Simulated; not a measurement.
Problem. GaSe in space group P6_3/mmc (No. 194; Ga on 4f, Se on 4f) is relaxed with plane-wave PAW PBE. What lattice parameters of the conventional cell result?

Solution. a = 3.816 Å, c = 18.234 Å.

Problem. Give the free coordinates with the occupied sites.

Solution. In one choice of origin and axes:

```csv
atom,site,symmetry,x,y,z
Ga,4f,3m.,0.3333,0.6667,0.1823
Se,4f,3m.,0.6667,0.3333,0.1180
```

Problem. Is it a metal or does it have a gap at this level?

Solution. A gap of 1.34 eV.

Measured, for comparison: gap (eV) 2.02 [temperature not stated; as given in Sangtae Kim, Miso Lee, Changho Hong et al., Scientific Data (2020), doi:10.1038/s41597-020-00723-8] against 1.34 (no spin–orbit coupling). The calculation is for a static lattice.

The PBE relaxation kept the symmetry of its start. The volume lies over 15 % above that of the usual cell of this phase: another minimum, or an error of the functional. A crystal of weakly bound layers computed without a dispersion correction: the cell and the soft elastic constants depend strongly on that. Scalar-relativistic: spin–orbit coupling is off unless named, which matters more the heavier the elements.

Potentials: the earlier of the program's two PAW sets.
